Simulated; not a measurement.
With plane-wave PAW PBEsol, Na in the bcc (W type) structure (Im-3m) relaxes to a = 4.171 Å.

Electronic character: metallic (no gap).

The bulk modulus is 7.9 GPa. The relaxed-ion elastic constants in GPa are C11 = 8.8, C12 = 7.4, C44 = 6.4. The elastic constants imply a Debye temperature near 165 K. The phonon dispersion is stable (no imaginary branch).

Measured, for comparison: a (Å) 4.214 [static lattice; 0 K; as given in Daniel Mejia-Rodriguez, S. B. Trickey, Physical review. B. (2018), arXiv:1807.09216] against 4.171; B₀ (GPa) 7.9 [static lattice; 0 K; as given in Daniel Mejia-Rodriguez, S. B. Trickey, Physical review. B. (2018), arXiv:1807.09216] against 7.9; C11 (GPa) 8.2 [temperature not stated; as given in arXiv:1601.06701] against 8.8. The calculation is for a static lattice.

Symmetry was held in the PBEsol relaxation. As this level gives no gap, shear constants depend on the k-mesh and smearing (Fermi–Dirac, 0.1 eV here). As this level gives no gap, phonon frequencies hold no LO–TO term and depend on the k-mesh and smearing (Fermi–Dirac, 0.1 eV here).

Potentials: the earlier of the program's two PAW sets. The files were generated under PBE; for other functionals the program regenerates the frozen cores, and for LDA and PBEsol the local potential too.
